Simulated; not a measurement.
Rock-salt NaBr, treated with PBE-D3(BJ) (PAW).

Numerical settings: plane-wave cutoff 520 eV, 10×10×10 k mesh, Fermi–Dirac smearing 0.01 eV, scalar-relativistic PAW data made under PBE.

The direct gap at Γ against volume; x = 100 ln(V/25.649 Å³). One gap is withheld.

```
V (Å³/atom)      x  gap (eV)
-----------  -----  --------
24.110       -6.19     4.472
24.623       -4.08     4.401
25.136       -2.02     4.334
25.649        0.00     4.270
26.161        1.98     4.209
26.674        3.92     4.152
27.187        5.82         ?
```

**Question.** Fit a straight line to the rows shown, give the volume deformation potential and predict the withheld gap.

**Answer.** Means of the 6 rows: x̄ = -1.065, ȳ = 4.3063 eV. Σ(x − x̄)(y − ȳ) = -2.2653 and Σ(x − x̄)² = 71.524, so the slope is -0.0317 eV per unit of x, and dE_g/d ln V = -3.2 eV. At x = 5.82: 4.3063 + (-0.0317) × (5.82 − (-1.065)) = 4.088 eV. The run gives 4.097 eV, 0.009 eV above the line, as the curve bends the same way over all rows.

Measured, for comparison: band gap 7.1 eV (temperature not stated, no zero-point or thermal correction; as tabulated in Aguado et al. (1998), arXiv:cond-mat/9809176).

Spin–orbit coupling is not included.
